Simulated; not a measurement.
# C3H4F2O: a spread of methods and bases, part 2 of 2

Gaussian basis; the settings change from run to run.

## (7) PBE/cc-pVDZ

Options: multiplicity 3, atoms shaken by 0.08 Å, finite nuclei, the search for lower states set to full.

Contents of in.yaml:

```yaml
crystal:
  periodic: [false, false, false]
  atoms:
    - {symbol: C, position_ang: [-0.595559, -0.949055, 0.820245]}
    - {symbol: C, position_ang: [0.305971, -0.383467, -0.001387]}
    - {symbol: F, position_ang: [1.244017, -1.145713, -0.670773]}
    - {symbol: C, position_ang: [0.247206, 0.947536, -0.522061]}
    - {symbol: O, position_ang: [1.051427, 1.347900, -1.541376]}
    - {symbol: F, position_ang: [-0.758743, 1.665208, 0.026033]}
    - {symbol: H, position_ang: [-0.140942, -1.477109, 1.679956]}
    - {symbol: H, position_ang: [-0.993171, -1.941357, 0.514715]}
    - {symbol: H, position_ang: [-1.371708, -0.311934, 1.144202]}
    - {symbol: H, position_ang: [1.319593, 2.288330, -1.129379]}
basis:
  gaussian: {orbitals: cc-pVDZ, nuclear_model: gaussian}
magnetization: {spin_polarized: true, initial_magnetization: 2}
hamiltonian: {xc: {name: PBE}}
scf: {lower_state_search: full}
```

The run is started by

```console
> dft run in.yaml --threads 4 --pin off --events-out ev --progress --plain --max-ram 10444MiB
```

The program printed, cut to the lines that bear on the results:

```text
Functional definition: PBE
  name "PBE"
  cite "Perdew, Burke & Ernzerhof, Phys. Rev. Lett. 77, 3865 (1996) doi:10.1103/PhysRevLett.77.3865"
  parent pbe
[...]
1179 factors; their error is unknown
[...]
mean field -10640.63892498 eV, -391.0362680088 hartree, gradient 2.6e-5 eV, S^2 2.005088; 12 other end points of the search recorded, 0 dependent functions left out
reference -10640.63895384 eV, -391.0362690693 hartree; 25, 23 occupied and 79, 81 virtual orbitals, 1179 factors
Total energy: -10640.63895384 eV, -391.0362690693 hartree
```

Wall time 7.5 s (4 threads of Arm Neoverse V1, shared host).

⟨S²⟩ 2.005.

## (8) wB97X-V/def2-TZVPP

This run has multiplicity 3, restricted open-shell orbitals, coordinates scaled by 1.05.

Contents of in.yaml:

```yaml
crystal:
  periodic: [false, false, false]
  atoms:
    - {symbol: C, position_ang: [-0.667539, -1.064038, 0.919855]}
    - {symbol: C, position_ang: [0.276452, -0.412432, -0.122794]}
    - {symbol: F, position_ang: [1.268372, -1.272360, -0.644278]}
    - {symbol: C, position_ang: [0.232061, 0.893100, -0.605262]}
    - {symbol: O, position_ang: [1.015739, 1.407106, -1.645853]}
    - {symbol: F, position_ang: [-0.709293, 1.807255, -0.093636]}
    - {symbol: H, position_ang: [-0.069030, -1.440733, 1.824707]}
    - {symbol: H, position_ang: [-1.211824, -1.965307, 0.460564]}
    - {symbol: H, position_ang: [-1.446813, -0.310556, 1.283084]}
    - {symbol: H, position_ang: [1.398920, 2.304100, -1.373344]}
basis:
  gaussian: {orbitals: def2-TZVPP}
magnetization: {spin_polarized: false, initial_magnetization: 2}
hamiltonian: {xc: {name: wB97X-V}}
output: {forces: true}
```

Launched as before.

The program printed, cut to the lines that bear on the results:

```text
Functional definition: wB97X-V
  name "wB97X-V"
  cite "Mardirossian & Head-Gordon, Phys. Chem. Chem. Phys. 16, 9904 (2014) doi:10.1039/C3CP54374A"
  cite "Becke, J. Chem. Phys. 107, 8554 (1997) doi:10.1063/1.475007"
  cite "Vydrov & Van Voorhis, J. Chem. Phys. 133, 244103 (2010) doi:10.1063/1.3521275"
[...]
      + integral(e_c_pw_opposite_spin*poly(b97_u_opposite, cos0, cos1)) + vv10(b, c)
1239 factors; their error is unknown
282 factors; integrals over basis functions are off by at most 1.0e-5 eV
[...]
mean field -10652.50884613 eV, -391.4724795654 hartree, gradient 3.8e-5 eV, S^2 2.000000; 0 other end points of the search recorded, 0 dependent functions left out
[...]
reference -10652.50884495 eV, -391.4724795221 hartree; 25, 23 occupied and 217, 219 virtual orbitals, 1239 factors
Total energy: -10652.50884495 eV, -391.4724795221 hartree
Atom 0 at    -0.667539    -1.064038     0.919855 Å, force     0.403047     0.248428    -0.484332 eV/Å
Atom 1 at     0.276452    -0.412432    -0.122794 Å, force    -0.201168    -8.131938     3.079475 eV/Å
Atom 2 at     1.268372    -1.272360    -0.644278 Å, force    -1.681689     1.927872     0.732308 eV/Å
Atom 3 at     0.232061     0.893100    -0.605262 Å, force     0.728484     8.509753    -3.222815 eV/Å
Atom 4 at     1.015739     1.407106    -1.645853 Å, force    -0.664906     0.486625     2.062072 eV/Å
Atom 5 at    -0.709293     1.807255    -0.093636 Å, force     1.260436    -1.854626    -0.664287 eV/Å
Atom 6 at    -0.069030    -1.440733     1.824707 Å, force    -0.797256     0.475065    -1.166856 eV/Å
Atom 7 at    -1.211824    -1.965307     0.460564 Å, force     0.684070     1.153569     0.626391 eV/Å
Atom 8 at    -1.446813    -0.310556     1.283084 Å, force     1.124511    -0.992012    -0.560603 eV/Å
Atom 9 at     1.398920     2.304100    -1.373344 Å, force    -0.855528    -1.822736    -0.401351 eV/Å
Dipole moment:    -0.032381     0.176236     0.253628 e Å
```

It took 15 s on 4 threads of Arm Neoverse V1, shared host; peak memory 1.1 GiB.

Largest force 9.129 eV/Å, dipole 1.49 D.

## (9) wPBEh/aug-cc-pVTZ

Set apart from the defaults: charge -1, multiplicity 2, atoms shaken by 0.03 Å, high accuracy.

Contents of in.yaml:

```yaml
crystal:
  periodic: [false, false, false]
  atoms:
    - {symbol: C, position_ang: [-0.666926, -1.049144, 0.835492]}
    - {symbol: C, position_ang: [0.258352, -0.388296, -0.121307]}
    - {symbol: F, position_ang: [1.139014, -1.230904, -0.640194]}
    - {symbol: C, position_ang: [0.292105, 0.880929, -0.633829]}
    - {symbol: O, position_ang: [0.953565, 1.371300, -1.575910]}
    - {symbol: F, position_ang: [-0.652996, 1.717727, -0.144123]}
    - {symbol: H, position_ang: [-0.085800, -1.403389, 1.733489]}
    - {symbol: H, position_ang: [-1.125512, -1.875387, 0.487173]}
    - {symbol: H, position_ang: [-1.347412, -0.291841, 1.248007]}
    - {symbol: H, position_ang: [1.315043, 2.225333, -1.314270]}
basis:
  gaussian: {orbitals: aug-cc-pVTZ}
total_charge: -1
magnetization: {spin_polarized: true, initial_magnetization: 1}
hamiltonian: {xc: {name: wPBEh}}
accuracy: high
output: {forces: true}
```

Same command.

The program printed, cut to the lines that bear on the results:

```text
Functional definition: wPBEh
  name "wPBEh"
  cite "Heyd, Scuseria & Ernzerhof, J. Chem. Phys. 118, 8207 (2003) doi:10.1063/1.1564060"
  cite "Krukau, Vydrov, Izmaylov & Scuseria, J. Chem. Phys. 125, 224106 (2006) doi:10.1063/1.2404663"
  cite "Heyd & Scuseria, J. Chem. Phys. 120, 7274 (2004) doi:10.1063/1.1668634"
  cite "Ernzerhof & Perdew, J. Chem. Phys. 109, 3313 (1998) doi:10.1063/1.476928"
  cite "Perdew, Burke & Ernzerhof, Phys. Rev. Lett. 77, 3865 (1996) doi:10.1103/PhysRevLett.77.3865"
  parent pbe
[...]
5686 factors; integrals over basis functions are off by at most 2.7e-9 eV
152 factors; integrals over basis functions are off by at most 1.7e-9 eV
[...]
mean field -10649.36116810 eV, -391.3568045313 hartree, gradient 3.7e-8 eV, S^2 0.750102; 9 other end points of the search recorded, 0 dependent functions left out
[...]
Atom 0 at    -0.666926    -1.049144     0.835492 Å, force     2.325137     3.541944     2.645843 eV/Å
Atom 1 at     0.258352    -0.388296    -0.121307 Å, force    -0.421447     1.932193    -0.849928 eV/Å
Atom 2 at     1.139014    -1.230904    -0.640194 Å, force     1.219557    -1.028953    -0.551059 eV/Å
Atom 3 at     0.292105     0.880929    -0.633829 Å, force    -3.283487    -3.514371     3.989408 eV/Å
Atom 4 at     0.953565     1.371300    -1.575910 Å, force     2.190848     0.802082    -2.856786 eV/Å
Atom 5 at    -0.652996     1.717727    -0.144123 Å, force    -0.198632     0.363119     0.289311 eV/Å
Atom 6 at    -0.085800    -1.403389     1.733489 Å, force    -0.264959     0.293494    -0.698455 eV/Å
Atom 7 at    -1.125512    -1.875387     0.487173 Å, force    -1.827658    -2.631779    -1.594882 eV/Å
Atom 8 at    -1.347412    -0.291841     1.248007 Å, force    -0.160376    -0.396304    -0.286474 eV/Å
Atom 9 at     1.315043     2.225333    -1.314270 Å, force     0.421016     0.638575    -0.086977 eV/Å
Dipole moment:    -0.604171    -0.875804    -0.048221 e Å
```

Run time: 5.2 min. Hardware: 4 threads of Arm Neoverse V1, shared host; peak memory 5.9 GiB.

Largest force 6.249 eV/Å, ⟨S²⟩ 0.750.

## (10) r2SCAN/x2c-TZVPPall

Set apart from the defaults: D3(BJ) with three-body dispersion, high accuracy.

Contents of in.yaml:

```yaml
crystal:
  periodic: [false, false, false]
  atoms:
    - {symbol: C, position_ang: [-0.635751, -1.013369, 0.876052]}
    - {symbol: C, position_ang: [0.263288, -0.392793, -0.116947]}
    - {symbol: F, position_ang: [1.207973, -1.211771, -0.613598]}
    - {symbol: C, position_ang: [0.221011, 0.850572, -0.576440]}
    - {symbol: O, position_ang: [0.967371, 1.340101, -1.567479]}
    - {symbol: F, position_ang: [-0.675517, 1.721195, -0.089177]}
    - {symbol: H, position_ang: [-0.065743, -1.372127, 1.737817]}
    - {symbol: H, position_ang: [-1.154118, -1.871721, 0.438633]}
    - {symbol: H, position_ang: [-1.377917, -0.295768, 1.221985]}
    - {symbol: H, position_ang: [1.332304, 2.194381, -1.307947]}
basis:
  gaussian: {orbitals: x2c-TZVPPall}
hamiltonian: {xc: {name: r2SCAN}, dispersion: d3bjatm}
accuracy: high
```

The command is unchanged.

The program printed:

```text
Functional definition: r2SCAN
  name "r2SCAN"
  cite "Furness, Kaplan, Ning, Perdew & Sun, J. Phys. Chem. Lett. 11, 8208 (2020) doi:10.1021/acs.jpclett.0c02405"
  cite "Furness, Kaplan, Ning, Perdew & Sun, J. Phys. Chem. Lett. 11, 9248 (2020) doi:10.1021/acs.jpclett.0c03077"
  parent r2scan
  parameter k0 = 0.174
  parameter k1 = 0.065
  parameter a1 = 4.9479
  exchange = r2scan_x(k0 = k0, k1 = k1, a1 = a1)
  correlation = r2scan_c
4292 factors; integrals over basis functions are off by at most 3.2e-8 eV
mean field evaluation 1: about -10654.3783 eV, gradient 6.7e1 eV
mean field evaluation 2: about -10648.1223 eV, gradient 8.5e1 eV
mean field evaluation 4: about -10662.9052 eV, gradient 5.6e0 eV
mean field evaluation 8: about -10662.9679 eV, gradient 6.8e-1 eV
mean field evaluation 16: about -10662.9688 eV, gradient 1.8e-4 eV
mean field -10662.96880084 eV, -391.8568758112 hartree, gradient 3.6e-8 eV, S^2 0.000000; 0 other end points of the search recorded, 0 dependent functions left out
reference -10662.96880164 eV, -391.8568758405 hartree; 24, 24 occupied and 218, 218 virtual orbitals, 4292 factors
Total energy: -10663.01422823 eV, -391.8585452369 hartree
Relativity: scalar
```

Run time: 16 s. Hardware: 4 threads of Arm Neoverse V1, shared host; peak memory 1.6 GiB.

## (11) The runs in one table

```
              level  charge  multiplicity  geometry  functions  energy (eV)     time
        wPBEh/6-31G       0             1   relaxed         62   -10642.757    1.1 s
       BLYP/cc-pVTZ       1             2    scaled        236   -10646.682     18 s
     B3LYP/def2-SVP       0             1   relaxed        104   -10648.114   0.95 s
r2SCAN0/def2-mTZVPP       0             1   relaxed        149   -10653.708    1.9 s
    SPW92/def2-SVPD       0             1   relaxed        161   -10570.841    1.1 s
        PBE/cc-pVDZ       0             3    shaken        104   -10640.639    7.5 s
 wB97X-V/def2-TZVPP       0             3    scaled        242   -10652.509     15 s
  wPBEh/aug-cc-pVTZ      -1             2    shaken        368   -10649.361  5.2 min
r2SCAN/x2c-TZVPPall       0             1   relaxed        242   -10663.014     16 s
```

## (12) Outcome

What follows sums up all 2 parts.

| quantity | value |
| --- | --- |
| runs | 9 |
| quickest | B3LYP/def2-SVP, 0.95 s |
| slowest | wPBEh/aug-cc-pVTZ, 5.2 min |
| spread of total energies, same state and geometry | 92.2 eV |
| dipole, same state and geometry | 1.58 to 1.94 D |

What this shows: wPBEh/aug-cc-pVTZ took 331 times as long as B3LYP/def2-SVP. The jobs differ in tasks and options as well as level. Total energies at one charge and spin differ by 92 eV between levels, so only differences within one level mean anything. At the PBE0-D4/def2-TZVP geometry and in the same state, the sound runs without point charges leave forces up to 2.15 eV/Å (wPBEh/6-31G). At that geometry and state the dipole changes by 23 % between the lowest and highest value.
